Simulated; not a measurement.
Si$_{2}$N$_{2}$O in space group Cmc2_1 (No. 36; Si on 8b, N on 8b, O on 4a) is relaxed with PBEsol (plane waves, PAW). What lattice parameters of the conventional cell result?

a = 8.921 Å, b = 5.517 Å, c = 4.865 Å.

Give the free coordinates with the occupied sites.

In one choice of origin and axes:

```tsv
atom	site	symmetry	x	y	z
Si	8b	1	0.1766	0.1509	0.2289
N	8b	1	0.2819	0.3760	0.3837
O	4a	m..	0.0000	0.2123	0.2820
```

Is it a metal or does it have a gap at this level?

A gap of 4.94 eV, direct.

Measured, for comparison: gap (eV) 5.40 [optical gap; temperature not stated; as given in arXiv:2009.06932] against 4.94. The calculation is for a static lattice.

The workflow started from a Materials Project entry (that database holds measured and hypothetical structures alike); the Crystallography Open Database files this formula in space group No. 36, but the cells were not matched. Whether it is the stable phase at ambient conditions was not checked. The cell was relaxed with PBEsol under the symmetry of its start; whether a distortion lowers the energy is not shown.

Potentials: the earlier of the program's two PAW sets. The files were generated under PBE; for other functionals the program regenerates the frozen cores, and for LDA and PBEsol the local potential too.
